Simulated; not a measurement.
# AlSiH2 (doublet): PBE, r2SCAN, PBE0, B3LYP, wB97M-V, B2PLYP, RPA-PBE over vertical spin and charge gaps, cc-pVTZ, part 2 of 3

Gaussian basis; cc-pVTZ, all electrons in the functionals, frozen cores in the correlation of double hybrids and RPA. The steps go on from the part before.

**15. B3LYP, charge 0, quartet**

in.yaml reads:

```yaml
crystal:
  periodic: [false, false, false]
  atoms:
    - {symbol: Si, position_ang: [0.000000, 0.000000, 1.274311]}
    - {symbol: Al, position_ang: [0.000000, 0.000000, -1.178752]}
    - {symbol: H, position_ang: [0.000000, -1.380606, -1.976865]}
    - {symbol: H, position_ang: [0.000000, 1.380606, -1.976865]}
basis:
  gaussian: {orbitals: cc-pVTZ}
magnetization: {spin_polarized: true, initial_magnetization: 3}
hamiltonian: {xc: {name: B3LYP}}
```

The run is started by

```console
> dft run in.yaml --threads 2 --pin off --events-out ev --progress --plain --max-ram 15360MiB --backend cuda --devices 0, --max-vram 18GiB
```

The log of the run, shortened:

```text
Functional definition: B3LYP
  name "B3LYP"
  cite "Stephens, Devlin, Chabalowski & Frisch, J. Phys. Chem. 98, 11623 (1994) doi:10.1021/j100096a001"
  cite "Becke, Phys. Rev. A 38, 3098 (1988) doi:10.1103/PhysRevA.38.3098"
  cite "Lee, Yang & Parr, Phys. Rev. B 37, 785 (1988) doi:10.1103/PhysRevB.37.785"
  cite "Vosko, Wilk & Nusair, Can. J. Phys. 58, 1200 (1980) doi:10.1139/p80-159"
[...]
689 factors; their error is unknown
[...]
mean field -14505.16341782 eV, -533.0549236519 hartree, gradient 3.5e-5 eV, S^2 3.751210; 0 other end points of the search recorded, 0 dependent functions left out
reference -14505.16364678 eV, -533.0549320661 hartree; 16, 13 occupied and 80, 83 virtual orbitals, 689 factors
Total energy: -14505.16364678 eV, -533.0549320661 hartree
```

Run time: 2.1 s. Hardware: 1 × H100 (card shared with other runs) with 2 threads of AMD EPYC 7R13, shared host; peak host memory 0.79 GiB.

From the report: ⟨S²⟩ of the determinant 3.751 (pure quartet: 3.75).

From charge 0, doublet: +52.7 kJ/mol.

**16. B3LYP, charge 1, singlet**

in.yaml: that of step 15 with these lines changed.

```diff
@@ -9,3 +9,4 @@
   gaussian: {orbitals: cc-pVTZ}
-magnetization: {spin_polarized: true, initial_magnetization: 3}
+total_charge: 1
+magnetization: {spin_polarized: true, initial_magnetization: 0}
 hamiltonian: {xc: {name: B3LYP}}
```

The run is started by

```console
> dft run in.yaml --threads 1 --pin off --events-out ev --progress --plain --max-ram 2560MiB --backend cpu
```

The log of the run, shortened:

```text
Functional definition: B3LYP
  name "B3LYP"
  cite "Stephens, Devlin, Chabalowski & Frisch, J. Phys. Chem. 98, 11623 (1994) doi:10.1021/j100096a001"
  cite "Becke, Phys. Rev. A 38, 3098 (1988) doi:10.1103/PhysRevA.38.3098"
  cite "Lee, Yang & Parr, Phys. Rev. B 37, 785 (1988) doi:10.1103/PhysRevB.37.785"
  cite "Vosko, Wilk & Nusair, Can. J. Phys. 58, 1200 (1980) doi:10.1139/p80-159"
[...]
689 factors; their error is unknown
[...]
mean field -14497.72514496 eV, -532.7815721661 hartree, gradient 9.3e-6 eV, S^2 0.500236; 6 other end points of the search recorded, 0 dependent functions left out
reference -14497.72537959 eV, -532.7815807886 hartree; 14, 14 occupied and 82, 82 virtual orbitals, 689 factors
Total energy: -14497.72537959 eV, -532.7815807886 hartree
```

Run time: 10 s. Hardware: 1 thread of AMD EPYC 7R13, shared host; peak memory 0.26 GiB.

From the report: ⟨S²⟩ of the determinant 0.500 (pure singlet: 0.00). The determinant is far from a pure spin state, so its energy mixes those of several spin states (harmless only where they are near-degenerate, as at dissociation).

From charge 0, doublet: +770.4 kJ/mol.

**17. B3LYP, charge 1, triplet**

in.yaml: that of step 16 with these lines changed.

```diff
@@ -10,3 +10,3 @@
 total_charge: 1
-magnetization: {spin_polarized: true, initial_magnetization: 0}
+magnetization: {spin_polarized: true, initial_magnetization: 2}
 hamiltonian: {xc: {name: B3LYP}}
```

The run is started by

```console
> dft run in.yaml --threads 2 --pin off --events-out ev --progress --plain --max-ram 15360MiB --backend cuda --devices 0, --max-vram 18GiB
```

The log of the run, shortened:

```text
Functional definition: B3LYP
  name "B3LYP"
  cite "Stephens, Devlin, Chabalowski & Frisch, J. Phys. Chem. 98, 11623 (1994) doi:10.1021/j100096a001"
  cite "Becke, Phys. Rev. A 38, 3098 (1988) doi:10.1103/PhysRevA.38.3098"
  cite "Lee, Yang & Parr, Phys. Rev. B 37, 785 (1988) doi:10.1103/PhysRevB.37.785"
  cite "Vosko, Wilk & Nusair, Can. J. Phys. 58, 1200 (1980) doi:10.1139/p80-159"
[...]
689 factors; their error is unknown
[...]
mean field -14497.44413911 eV, -532.7712453916 hartree, gradient 1.5e-5 eV, S^2 2.004360; 1 other end points of the search recorded, 0 dependent functions left out
reference -14497.44437025 eV, -532.7712538858 hartree; 15, 13 occupied and 81, 83 virtual orbitals, 689 factors
Total energy: -14497.44437025 eV, -532.7712538858 hartree
```

Wall time 1.2 s (1 × H100 (card shared with other runs) with 2 threads of AMD EPYC 7R13, shared host); peak host memory 0.8 GiB.

From the report: ⟨S²⟩ of the determinant 2.004 (pure triplet: 2.00).

From charge 0, doublet: +797.5 kJ/mol.

**18. wB97M-V, charge 0, doublet**

in.yaml: that of step 17 with these lines changed.

```diff
@@ -9,4 +9,4 @@
   gaussian: {orbitals: cc-pVTZ}
-total_charge: 1
-magnetization: {spin_polarized: true, initial_magnetization: 2}
-hamiltonian: {xc: {name: B3LYP}}
+magnetization: {spin_polarized: true, initial_magnetization: 1}
+hamiltonian: {xc: {name: wB97M-V}}
+output: {forces: true, orbitals: {seedname: orbitals}}
```

Launched as before.

The log of the run:

```text
Functional definition: wB97M-V
  name "wB97M-V"
  cite "Mardirossian & Head-Gordon, J. Chem. Phys. 144, 214110 (2016) doi:10.1063/1.4952647"
  cite "Becke, J. Chem. Phys. 107, 8554 (1997) doi:10.1063/1.475007"
  cite "Vydrov & Van Voorhis, J. Chem. Phys. 133, 244103 (2010) doi:10.1063/1.3521275"
  # Of w^i u^j: cxij and so on, Table III.
  parameter omega = 0.3/bohr
  parameter cx = 0.15
  parameter cx01 = 1.007
  parameter cx10 = 0.259
  parameter css00 = 0.443
  parameter css04 = -1.437
  parameter css10 = -4.535
  parameter css20 = -3.390
  parameter css43 = 4.278
  parameter cos00 = 1.000
  parameter cos10 = 1.358
  parameter cos20 = 2.924
  parameter cos21 = -8.812
  parameter cos60 = -1.390
  parameter cos61 = 9.142
  parameter b = 6.0
  parameter c = 0.01
  gx(w, u) = 1 - cx + cx01*u + cx10*w
  gss(w, u) = css00 + css04*u^4 + css10*w + css20*w^2 + css43*w^4*u^3
  gos(w, u) = cos00 + cos10*w + (cos20 + cos21*u)*w^2 + (cos60 + cos61*u)*w^6
  exchange = spin_sum(e_x_unif_sr(omega)*gx(b97_w, b97_u_x)) + cx*exact_x_sr(omega) + exact_x_lr(omega)
  correlation = spin_sum(e_c_pw_mod_same_spin*gss(b97_w, b97_u_same))
      + integral(e_c_pw_mod_opposite_spin*gos(b97_w_opposite, b97_u_opposite)) + vv10(b, c)
677 factors; their error is unknown
157 factors; integrals over basis functions are off by at most 9.3e-5 eV
mean field evaluation 1: about -14502.6226 eV, gradient 7.1e0 eV
mean field evaluation 2: about -14503.1715 eV, gradient 2.5e0 eV
mean field evaluation 4: about -14503.2410 eV, gradient 2.4e-1 eV
mean field evaluation 8: about -14503.2636 eV, gradient 1.2e-2 eV
mean field evaluation 16: about -14503.2636 eV, gradient 5.3e-5 eV
mean field evaluation 32: about -14502.5428 eV, gradient 3.1e0 eV
mean field -14503.26357268 eV, -532.9851056310 hartree, gradient 1.9e-6 eV, S^2 0.751728; 3 other end points of the search recorded, 0 dependent functions left out
the calculation of the forces begins
reference -14503.26361633 eV, -532.9851072351 hartree; 15, 14 occupied and 81, 82 virtual orbitals, 677 factors
Total energy: -14503.26361633 eV, -532.9851072351 hartree
Atom 0 at     0.000000     0.000000     1.274311 Å, force    -0.000000     0.000000     0.003124 eV/Å
Atom 1 at     0.000000     0.000000    -1.178752 Å, force    -0.000000    -0.000000    -0.067452 eV/Å
Atom 2 at     0.000000    -1.380606    -1.976865 Å, force    -0.000000     0.096616     0.032164 eV/Å
Atom 3 at     0.000000     1.380606    -1.976865 Å, force     0.000000    -0.096616     0.032164 eV/Å
Dipole moment:    -0.000000    -0.000000     0.110935 e Å
```

Wall time 6 s (1 × H100 (card shared with other runs) with 2 threads of AMD EPYC 7R13, shared host); peak host memory 0.87 GiB.

From the report: ⟨S²⟩ of the determinant 0.752 (pure doublet: 0.75).

**19. wB97M-V, charge 0, quartet**

in.yaml: that of step 18 with these lines changed.

```diff
@@ -9,4 +9,4 @@
   gaussian: {orbitals: cc-pVTZ}
-magnetization: {spin_polarized: true, initial_magnetization: 1}
+magnetization: {spin_polarized: true, initial_magnetization: 3}
 hamiltonian: {xc: {name: wB97M-V}}
-output: {forces: true, orbitals: {seedname: orbitals}}
+output: {orbitals: {seedname: orbitals}}
```

Launched as before.

The log of the run, shortened:

```text
Functional definition: wB97M-V
  name "wB97M-V"
  cite "Mardirossian & Head-Gordon, J. Chem. Phys. 144, 214110 (2016) doi:10.1063/1.4952647"
  cite "Becke, J. Chem. Phys. 107, 8554 (1997) doi:10.1063/1.475007"
  cite "Vydrov & Van Voorhis, J. Chem. Phys. 133, 244103 (2010) doi:10.1063/1.3521275"
  # Of w^i u^j: cxij and so on, Table III.
[...]
  gx(w, u) = 1 - cx + cx01*u + cx10*w
[...]
      + integral(e_c_pw_mod_opposite_spin*gos(b97_w_opposite, b97_u_opposite)) + vv10(b, c)
677 factors; their error is unknown
157 factors; integrals over basis functions are off by at most 9.3e-5 eV
[...]
mean field -14502.68499333 eV, -532.9638432319 hartree, gradient 5.9e-5 eV, S^2 3.751224; 0 other end points of the search recorded, 0 dependent functions left out
reference -14502.68503598 eV, -532.9638447993 hartree; 16, 13 occupied and 80, 83 virtual orbitals, 677 factors
Total energy: -14502.68503598 eV, -532.9638447993 hartree
```

Wall time 3 s (1 × H100 (card shared with other runs) with 2 threads of AMD EPYC 7R13, shared host); peak host memory 0.86 GiB.

From the report: ⟨S²⟩ of the determinant 3.751 (pure quartet: 3.75).

From charge 0, doublet: +55.8 kJ/mol.

**20. wB97M-V, charge 1, singlet**

in.yaml: that of step 19 with these lines changed.

```diff
@@ -9,4 +9,5 @@
   gaussian: {orbitals: cc-pVTZ}
-magnetization: {spin_polarized: true, initial_magnetization: 3}
+total_charge: 1
+magnetization: {spin_polarized: true, initial_magnetization: 0}
 hamiltonian: {xc: {name: wB97M-V}}
-output: {orbitals: {seedname: orbitals}}
+output: {forces: true, orbitals: {seedname: orbitals}}
```

The run is started by

```console
> dft run in.yaml --threads 1 --pin off --events-out ev --progress --plain --max-ram 2560MiB --backend cpu
```

The log of the run, shortened:

```text
Functional definition: wB97M-V
  name "wB97M-V"
  cite "Mardirossian & Head-Gordon, J. Chem. Phys. 144, 214110 (2016) doi:10.1063/1.4952647"
  cite "Becke, J. Chem. Phys. 107, 8554 (1997) doi:10.1063/1.475007"
  cite "Vydrov & Van Voorhis, J. Chem. Phys. 133, 244103 (2010) doi:10.1063/1.3521275"
  # Of w^i u^j: cxij and so on, Table III.
[...]
  gx(w, u) = 1 - cx + cx01*u + cx10*w
[...]
Total energy: -14495.39245450 eV, -532.6958473731 hartree
Atom 0 at     0.000000     0.000000     1.274311 Å, force    -0.000000    -0.000000     1.299745 eV/Å
Atom 1 at     0.000000     0.000000    -1.178752 Å, force     0.000000     0.000000    -2.282036 eV/Å
Atom 2 at     0.000000    -1.380606    -1.976865 Å, force    -0.000000     0.166948     0.491146 eV/Å
Atom 3 at     0.000000     1.380606    -1.976865 Å, force     0.000000    -0.166948     0.491146 eV/Å
Dipole moment:     0.000000    -0.000000     0.594279 e Å
```

Wall time 21 s (1 thread of AMD EPYC 7R13, shared host); peak memory 0.37 GiB.

From the report: ⟨S²⟩ of the determinant 0.000 (pure singlet: 0.00).

From charge 0, doublet: +759.5 kJ/mol.

**21. wB97M-V, charge 1, triplet**

in.yaml: that of step 20 with these lines changed.

```diff
@@ -10,4 +10,4 @@
 total_charge: 1
-magnetization: {spin_polarized: true, initial_magnetization: 0}
+magnetization: {spin_polarized: true, initial_magnetization: 2}
 hamiltonian: {xc: {name: wB97M-V}}
-output: {forces: true, orbitals: {seedname: orbitals}}
+output: {orbitals: {seedname: orbitals}}
```

The run is started by

```console
> dft run in.yaml --threads 2 --pin off --events-out ev --progress --plain --max-ram 15360MiB --backend cuda --devices 0, --max-vram 18GiB
```

The log of the run, shortened:

```text
Functional definition: wB97M-V
  name "wB97M-V"
  cite "Mardirossian & Head-Gordon, J. Chem. Phys. 144, 214110 (2016) doi:10.1063/1.4952647"
  cite "Becke, J. Chem. Phys. 107, 8554 (1997) doi:10.1063/1.475007"
  cite "Vydrov & Van Voorhis, J. Chem. Phys. 133, 244103 (2010) doi:10.1063/1.3521275"
  # Of w^i u^j: cxij and so on, Table III.
[...]
  gx(w, u) = 1 - cx + cx01*u + cx10*w
[...]
      + integral(e_c_pw_mod_opposite_spin*gos(b97_w_opposite, b97_u_opposite)) + vv10(b, c)
677 factors; their error is unknown
157 factors; integrals over basis functions are off by at most 9.3e-5 eV
[...]
mean field -14495.02725706 eV, -532.6824266146 hartree, gradient 3.4e-6 eV, S^2 2.002748; 1 other end points of the search recorded, 0 dependent functions left out
reference -14495.02730289 eV, -532.6824282987 hartree; 15, 13 occupied and 81, 83 virtual orbitals, 677 factors
Total energy: -14495.02730289 eV, -532.6824282987 hartree
```

Wall time 2.3 s (1 × H100 (card shared with other runs) with 2 threads of AMD EPYC 7R13, shared host); peak host memory 0.88 GiB.

From the report: ⟨S²⟩ of the determinant 2.003 (pure triplet: 2.00).

From charge 0, doublet: +794.7 kJ/mol.

**22. B2PLYP, charge 0, doublet**

in.yaml: that of step 21 with these lines changed.

```diff
@@ -9,5 +9,4 @@
   gaussian: {orbitals: cc-pVTZ}
-total_charge: 1
-magnetization: {spin_polarized: true, initial_magnetization: 2}
-hamiltonian: {xc: {name: wB97M-V}}
-output: {orbitals: {seedname: orbitals}}
+magnetization: {spin_polarized: true, initial_magnetization: 1}
+hamiltonian: {xc: {name: B2PLYP}}
+correlation: {electrons: outside_noble_gas}
```

Same command.

The log of the run, shortened:

```text
Functional definition: B2PLYP
  name "B2PLYP"
  cite "Grimme, J. Chem. Phys. 124, 034108 (2006) doi:10.1063/1.2148954"
  cite "Becke, Phys. Rev. A 38, 3098 (1988) doi:10.1103/PhysRevA.38.3098"
  cite "Lee, Yang & Parr, Phys. Rev. B 37, 785 (1988) doi:10.1103/PhysRevB.37.785"
[...]
579 factors; integrals over basis functions are off by at most 1.1e-3 eV
[...]
mean field -14496.50864747 eV, -532.7368667081 hartree, gradient 2.7e-6 eV, S^2 0.986561; 8 other end points of the search recorded, 0 dependent functions left out
10 core orbitals not correlated: weight in the atoms' cores, before any rotation towards them, 1.000 or more for the frozen orbitals, at most 0.000 for the correlated occupied ones
reference -14496.50879626 eV, -532.7368721758 hartree; 5, 4 occupied and 81, 82 virtual orbitals, 579 factors
second order -5.16056266 eV of doubles, -0.00000000 eV of singles
Total energy: -14497.90214818 eV, -532.7880769144 hartree
```

Run time: 2.6 s. Hardware: 1 × H100 (card shared with other runs) with 2 threads of AMD EPYC 7R13, shared host; peak host memory 0.78 GiB.

From the report: ⟨S²⟩ of the determinant 0.987 (pure doublet: 0.75).

**23. B2PLYP, charge 0, quartet**

in.yaml: that of step 22 with these lines changed.

```diff
@@ -9,3 +9,3 @@
   gaussian: {orbitals: cc-pVTZ}
-magnetization: {spin_polarized: true, initial_magnetization: 1}
+magnetization: {spin_polarized: true, initial_magnetization: 3}
 hamiltonian: {xc: {name: B2PLYP}}
```

Launched as before.

The log of the run, shortened:

```text
Functional definition: B2PLYP
  name "B2PLYP"
  cite "Grimme, J. Chem. Phys. 124, 034108 (2006) doi:10.1063/1.2148954"
  cite "Becke, Phys. Rev. A 38, 3098 (1988) doi:10.1103/PhysRevA.38.3098"
  cite "Lee, Yang & Parr, Phys. Rev. B 37, 785 (1988) doi:10.1103/PhysRevB.37.785"
[...]
579 factors; integrals over basis functions are off by at most 1.1e-3 eV
[...]
mean field -14496.10057717 eV, -532.7218704012 hartree, gradient 3.1e-6 eV, S^2 3.752301; 0 other end points of the search recorded, 0 dependent functions left out
10 core orbitals not correlated: weight in the atoms' cores, before any rotation towards them, 1.000 or more for the frozen orbitals, at most 0.000 for the correlated occupied ones
reference -14496.10072327 eV, -532.7218757701 hartree; 6, 3 occupied and 80, 83 virtual orbitals, 579 factors
second order -5.04051493 eV of doubles, -0.00000000 eV of singles
Total energy: -14497.46166230 eV, -532.7718893571 hartree
```

Run time: 2 s. Hardware: 1 × H100 (card shared with other runs) with 2 threads of AMD EPYC 7R13, shared host; peak host memory 0.77 GiB.

From the report: ⟨S²⟩ of the determinant 3.752 (pure quartet: 3.75).

From charge 0, doublet: +42.5 kJ/mol.

**24. B2PLYP, charge 1, singlet**

in.yaml: that of step 23 with these lines changed.

```diff
@@ -9,3 +9,4 @@
   gaussian: {orbitals: cc-pVTZ}
-magnetization: {spin_polarized: true, initial_magnetization: 3}
+total_charge: 1
+magnetization: {spin_polarized: true, initial_magnetization: 0}
 hamiltonian: {xc: {name: B2PLYP}}
```

The run is started by

```console
> dft run in.yaml --threads 1 --pin off --events-out ev --progress --plain --max-ram 2560MiB --backend cpu
```

The log of the run, shortened:

```text
Functional definition: B2PLYP
  name "B2PLYP"
  cite "Grimme, J. Chem. Phys. 124, 034108 (2006) doi:10.1063/1.2148954"
  cite "Becke, Phys. Rev. A 38, 3098 (1988) doi:10.1103/PhysRevA.38.3098"
  cite "Lee, Yang & Parr, Phys. Rev. B 37, 785 (1988) doi:10.1103/PhysRevB.37.785"
[...]
579 factors; integrals over basis functions are off by at most 1.1e-3 eV
[...]
mean field -14488.80868715 eV, -532.4538983855 hartree, gradient 1.5e-6 eV, S^2 0.613454; 10 other end points of the search recorded, 0 dependent functions left out
10 core orbitals not correlated: weight in the atoms' cores, before any rotation towards them, 1.000 or more for the frozen orbitals, at most 0.000 for the correlated occupied ones
reference -14488.80883618 eV, -532.4539038624 hartree; 4, 4 occupied and 82, 82 virtual orbitals, 579 factors
second order -4.38593360 eV of doubles, -0.00000000 eV of singles
Total energy: -14489.99303826 eV, -532.4974224858 hartree
```

It took 13 s on 1 thread of AMD EPYC 7R13, shared host; peak memory 0.26 GiB.

From the report: ⟨S²⟩ of the determinant 0.613 (pure singlet: 0.00). The determinant is far from a pure spin state, so its energy mixes those of several spin states (harmless only where they are near-degenerate, as at dissociation).

From charge 0, doublet: +763.1 kJ/mol.

**25. B2PLYP, charge 1, triplet**

in.yaml: that of step 24 with these lines changed.

```diff
@@ -10,3 +10,3 @@
 total_charge: 1
-magnetization: {spin_polarized: true, initial_magnetization: 0}
+magnetization: {spin_polarized: true, initial_magnetization: 2}
 hamiltonian: {xc: {name: B2PLYP}}
```

The run is started by

```console
> dft run in.yaml --threads 2 --pin off --events-out ev --progress --plain --max-ram 15360MiB --backend cuda --devices 0, --max-vram 18GiB
```

The log of the run, shortened:

```text
Functional definition: B2PLYP
  name "B2PLYP"
  cite "Grimme, J. Chem. Phys. 124, 034108 (2006) doi:10.1063/1.2148954"
  cite "Becke, Phys. Rev. A 38, 3098 (1988) doi:10.1103/PhysRevA.38.3098"
  cite "Lee, Yang & Parr, Phys. Rev. B 37, 785 (1988) doi:10.1103/PhysRevB.37.785"
[...]
579 factors; integrals over basis functions are off by at most 1.1e-3 eV
[...]
mean field -14488.56950187 eV, -532.4451084887 hartree, gradient 2.8e-6 eV, S^2 2.008914; 2 other end points of the search recorded, 0 dependent functions left out
10 core orbitals not correlated: weight in the atoms' cores, before any rotation towards them, 1.000 or more for the frozen orbitals, at most 0.000 for the correlated occupied ones
reference -14488.56964868 eV, -532.4451138836 hartree; 5, 3 occupied and 81, 83 virtual orbitals, 579 factors
second order -4.38722185 eV of doubles, -0.00000000 eV of singles
Total energy: -14489.75419858 eV, -532.4886452895 hartree
```

Wall time 1.3 s (1 × H100 (card shared with other runs) with 2 threads of AMD EPYC 7R13, shared host); peak host memory 0.78 GiB.

From the report: ⟨S²⟩ of the determinant 2.009 (pure triplet: 2.00).

From charge 0, doublet: +786.2 kJ/mol.

**26. RPA-PBE, charge 0, doublet**

in.yaml: that of step 25 with these lines changed.

```diff
@@ -9,5 +9,4 @@
   gaussian: {orbitals: cc-pVTZ}
-total_charge: 1
-magnetization: {spin_polarized: true, initial_magnetization: 2}
-hamiltonian: {xc: {name: B2PLYP}}
-correlation: {electrons: outside_noble_gas}
+magnetization: {spin_polarized: true, initial_magnetization: 1}
+hamiltonian: {xc: {name: PBE}}
+correlation: {method: rpa, electrons: outside_noble_gas}
```

Launched as before.

The log of the run, shortened:

```text
Functional definition: PBE
  name "PBE"
  cite "Perdew, Burke & Ernzerhof, Phys. Rev. Lett. 77, 3865 (1996) doi:10.1103/PhysRevLett.77.3865"
  parent pbe
[...]
579 factors; integrals over basis functions are off by at most 1.1e-3 eV
[...]
mean field -14496.53525350 eV, -532.7378444617 hartree, gradient 2.7e-6 eV, S^2 0.880772; 17 other end points of the search recorded, 0 dependent functions left out
10 core orbitals not correlated: weight in the atoms' cores, before any rotation towards them, 1.000 or more for the frozen orbitals, at most 0.000 for the correlated occupied ones
reference -14474.31639372 eV, -531.9213164251 hartree; 5, 4 occupied and 81, 82 virtual orbitals, 579 factors
Total energy: -14483.80971857 eV, -532.2701896787 hartree
```

It took 4.6 s on 1 × H100 (card shared with other runs) with 2 threads of AMD EPYC 7R13, shared host; peak host memory 0.87 GiB.

From the report: ⟨S²⟩ of the determinant 0.881 (pure doublet: 0.75).

**27. RPA-PBE, charge 0, quartet**

in.yaml: that of step 26 with these lines changed.

```diff
@@ -9,3 +9,3 @@
   gaussian: {orbitals: cc-pVTZ}
-magnetization: {spin_polarized: true, initial_magnetization: 1}
+magnetization: {spin_polarized: true, initial_magnetization: 3}
 hamiltonian: {xc: {name: PBE}}
```

The command is unchanged.

The log of the run, shortened:

```text
Functional definition: PBE
  name "PBE"
  cite "Perdew, Burke & Ernzerhof, Phys. Rev. Lett. 77, 3865 (1996) doi:10.1103/PhysRevLett.77.3865"
  parent pbe
[...]
579 factors; integrals over basis functions are off by at most 1.1e-3 eV
[...]
mean field -14496.18046153 eV, -532.7248060972 hartree, gradient 8.0e-6 eV, S^2 3.750991; 0 other end points of the search recorded, 0 dependent functions left out
10 core orbitals not correlated: weight in the atoms' cores, before any rotation towards them, 1.000 or more for the frozen orbitals, at most 0.000 for the correlated occupied ones
reference -14474.35612619 eV, -531.9227765665 hartree; 6, 3 occupied and 80, 83 virtual orbitals, 579 factors
Total energy: -14483.34399623 eV, -532.2530746982 hartree
```

Wall time 3.1 s (1 × H100 (card shared with other runs) with 2 threads of AMD EPYC 7R13, shared host); peak host memory 0.86 GiB.

From the report: ⟨S²⟩ of the determinant 3.751 (pure quartet: 3.75).

From charge 0, doublet: +44.9 kJ/mol.

[end of part 2 of 3]
